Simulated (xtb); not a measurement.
xtb input (GFN2-xTB):

```bash
xtb mol.xyz --gfn 2 --ohess tight --chrg 0 --uhf 1
```
mol.xyz:
```
10

C      0.03133241    -0.65246697     0.02815682
C      1.56220462    -0.29865129    -0.02724937
C     -0.85543461     0.57917179     0.00452622
H     -0.17430554    -1.31898423     0.90189433
H     -0.19473828    -1.30859313    -0.90360261
Cl    -2.59341101     0.08064503     0.01208044
H      1.76552751     0.30054791    -0.86832215
H      1.74998131     0.34018346     0.87987878
H     -0.68705451     1.17318450     0.86592851
H     -0.63332868     1.15232032    -0.92009827
```

Output:

```
-----------------------------------------------------------
     |                   =====================                   |
     |                           x T B                           |
     |                   =====================                   |
     |                         S. Grimme                         |
     |          Mulliken Center for Theoretical Chemistry        |
     |                    University of Bonn                     |
      -----------------------------------------------------------

   xtb is free software: you can redistribute it and/or modify it under
   the terms of the GNU Lesser General Public License as published by
   the Free Software Foundation, either version 3 of the License, or
   (at your option) any later version.

   xtb is distributed in the hope that it will be useful,
   but WITHOUT ANY WARRANTY; without even the implied warranty of
   MERCHANTABILITY or FITNESS FOR A PARTICULAR PURPOSE.  See the
   GNU Lesser General Public License for more details.

   Cite this work as:
   * C. Bannwarth, E. Caldeweyher, S. Ehlert, A. Hansen, P. Pracht,
     J. Seibert, S. Spicher, S. Grimme, WIREs Comput. Mol. Sci., 2020, 11,
     e01493. DOI: 10.1002/wcms.1493

   for GFN2-xTB:
   * C. Bannwarth, S. Ehlert and S. Grimme., J. Chem. Theory Comput., 2019,
     15, 1652-1671. DOI: 10.1021/acs.jctc.8b01176
   for GFN1-xTB:
   * S. Grimme, C. Bannwarth, P. Shushkov, J. Chem. Theory Comput., 2017,
     13, 1989-2009. DOI: 10.1021/acs.jctc.7b00118
   for GFN0-xTB:
   * P. Pracht, E. Caldeweyher, S. Ehlert, S. Grimme, ChemRxiv, 2019, preprint.
     DOI: 10.26434/chemrxiv.8326202.v1
   for GFN-FF:
   * S. Spicher and S. Grimme, Angew. Chem. Int. Ed., 2020, 59, 15665-15673.
     DOI: 10.1002/anie.202004239

   for ALPB and GBSA implicit solvation:
   * S. Ehlert, M. Stahn, S. Spicher, S. Grimme, J. Chem. Theory Comput.,
     2021, 17, 4250-4261. DOI: 10.1021/acs.jctc.1c00471

   for ddCOSMO and CPCM-X implicit solvation:
   * M. Stahn, S. Ehlert, S. Grimme, J. Phys. Chem. A,
     2023, XX, XXXX-XXXX. DOI: 10.1021/acs.jpca.3c04382

   for DFT-D4:
   * E. Caldeweyher, C. Bannwarth and S. Grimme, J. Chem. Phys., 2017,
     147, 034112. DOI: 10.1063/1.4993215
   * E. Caldeweyher, S. Ehlert, A. Hansen, H. Neugebauer, S. Spicher,
     C. Bannwarth and S. Grimme, J. Chem. Phys., 2019, 150, 154122.
     DOI: 10.1063/1.5090222
   * E. Caldeweyher, J.-M. Mewes, S. Ehlert and S. Grimme, Phys. Chem. Chem. Phys.
     2020, 22, 8499-8512. DOI: 10.1039/D0CP00502A

   for sTDA-xTB:
   * S. Grimme and C. Bannwarth, J. Chem. Phys., 2016, 145, 054103.
     DOI: 10.1063/1.4959605

   in the mass-spec context:
   * V. Asgeirsson, C. Bauer and S. Grimme, Chem. Sci., 2017, 8, 4879.
[...]
     #   Z          #   Z                                           value/Å
     1   6 C        2   6 C                                       1.4709267
     1   6 C        4   1 H                                       1.0919978
     1   6 C        5   1 H                                       1.0927191
     3   6 C        6  17 Cl                                      1.7839827 (max)
     2   6 C        7   1 H                                       1.0723569 (min)
     2   6 C        8   1 H                                       1.0726372
     3   6 C        9   1 H                                       1.0896094
     3   6 C       10   1 H                                       1.0894743

 * 3 distinct bonds (by element types)

   Z      Z             #   av. dist./Å        max./Å        min./Å
   1 H    6 C           6     1.0847991     1.0927191     1.0723569
   6 C    6 C           1     1.4709267     1.4709267     1.4709267
   6 C   17 Cl          1     1.7839827     1.7839827     1.7839827

           -------------------------------------------------
          |               Frequency Printout                |
           -------------------------------------------------
 projected vibrational frequencies (cm⁻¹)
eigval :       -0.00    -0.00    -0.00    -0.00    -0.00     0.00
eigval :       61.66   109.35   227.01   334.48   522.82   715.81
eigval :      778.50   851.35   979.32  1053.08  1129.41  1178.21
eigval :     1217.40  1249.63  1280.79  1397.79  1434.20  1471.48
eigval :     2963.75  2973.42  2986.46  2988.91  3134.67  3176.98
 reduced masses (amu)
   1:  6.36   2: 14.16   3: 31.22   4: 22.17   5: 16.17   6: 21.71   7:  2.29   8:  9.96
   9: 12.68  10: 17.01  11:  5.67  12: 15.61  13:  1.81  14:  2.67  15: 11.00  16:  3.55
  17:  9.43  18:  4.06  19:  2.75  20:  1.93  21:  3.09  22:  2.48  23:  1.88  24:  2.38
  25:  1.71  26:  1.72  27:  1.65  28:  1.89  29:  1.43  30:  2.15
 IR intensities (km·mol⁻¹)
   1:  0.95   2:  0.25   3:  0.30   4:  0.48   5:  0.28   6:  0.06   7:  0.03   8:  2.03
   9:  1.14  10:  3.83  11: 56.61  12:  2.95  13:  6.65  14:  0.04  15:  4.85  16:  0.16
  17:  4.42  18:  0.84  19:  9.84  20:  1.92  21: 22.34  22:  1.95  23:  0.38  24:  0.44
  25: 12.89  26:  9.91  27: 10.43  28: 15.88  29: 13.44  30: 26.02
 Raman intensities (Ä⁴*amu⁻¹)
   1:  0.00   2:  0.00   3:  0.00   4:  0.00   5:  0.00   6:  0.00   7:  0.00   8:  0.00
   9:  0.00  10:  0.00  11:  0.00  12:  0.00  13:  0.00  14:  0.00  15:  0.00  16:  0.00
  17:  0.00  18:  0.00  19:  0.00  20:  0.00  21:  0.00  22:  0.00  23:  0.00  24:  0.00
  25:  0.00  26:  0.00  27:  0.00  28:  0.00  29:  0.00  30:  0.00
 output can be read by thermo (or use thermo option).
 writing <g98.out> molden fake output.
 recommended (thermochemical) frequency scaling factor: 1.0
           -------------------------------------------------
          |             Thermodynamic Functions             |
           -------------------------------------------------

c1  symmetry found (for desy threshold:  0.10E+00) used in thermo

          ...................................................
          :                      SETUP                      :
          :.................................................:
          :  # frequencies                          24      :
          :  # imaginary freq.                       0      :
          :  linear?                             false      :
          :  only rotor calc.                    false      :
          :  symmetry                               c1      :
          :  rotational number                       1      :
          :  scaling factor                  1.0000000      :
          :  rotor cutoff                   50.0000000 cm⁻¹ :
          :  imag. cutoff                  -20.0000000 cm⁻¹ :
          :.................................................:
Note: The following floating-point exceptions are signalling: IEEE_UNDERFLOW_FLAG IEEE_DENORMAL
normal termination of xtb

    mode    ω/cm⁻¹     T·S(HO)/kcal·mol⁻¹    T·S(FR)/kcal·mol⁻¹   T·S(vib)
   ------------------------------------------------------------------------
       1     61.66    -1.31284 ( 69.82%)    -0.99388 ( 30.18%)    -1.21657
       2    109.35    -0.97805 ( 95.81%)    -0.82441 (  4.19%)    -0.97161
       3    227.01    -0.56723 ( 99.77%)    -0.60820 (  0.23%)    -0.56732
   ------------------------------------------------------------------------

   temp. (K)  partition function   enthalpy   heat capacity  entropy
                                   cal/mol     cal/K/mol   cal/K/mol   J/K/mol
 298.15  VIB   21.5                 1920.960     12.248     12.194
         ROT  0.679E+05              888.752      2.981     25.091
         INT  0.146E+07             2809.712     15.229     37.285
         TR   0.661E+27             1481.254      4.968     38.942
         TOT                        4290.9660    20.1973    76.2265   318.9317

       T/K    H(0)-H(T)+PV         H(T)/Eh          T*S/Eh         G(T)/Eh
   ------------------------------------------------------------------------
    298.15    0.683809E-02    0.847889E-01    0.362177E-01    0.485713E-01
   ------------------------------------------------------------------------

         :::::::::::::::::::::::::::::::::::::::::::::::::::::
         ::                  THERMODYNAMIC                  ::
         :::::::::::::::::::::::::::::::::::::::::::::::::::::
         :: total free energy         -13.892617666189 Eh   ::
         ::.................................................::
         :: total energy              -13.941188937475 Eh   ::
         :: zero point energy           0.077950854821 Eh   ::
         :: G(RRHO) w/o ZPVE           -0.029379583536 Eh   ::
         :: G(RRHO) contrib.            0.048571271285 Eh   ::
         :::::::::::::::::::::::::::::::::::::::::::::::::::::

optimized geometry written to: xtbopt.xyz

           -------------------------------------------------
          | TOTAL ENERGY              -13.941188937475 Eh   |
          | TOTAL ENTHALPY            -13.856399993079 Eh   |
          | TOTAL FREE ENERGY         -13.892617666189 Eh   |
          | GRADIENT NORM               0.000590649229 Eh/α |
          | HOMO-LUMO GAP               4.714848018925 eV   |
           -------------------------------------------------

------------------------------------------------------------------------
------------------------------------------------------------------------
 total:
 SCF:
 ANC optimizer:
 analytical hessian:
```
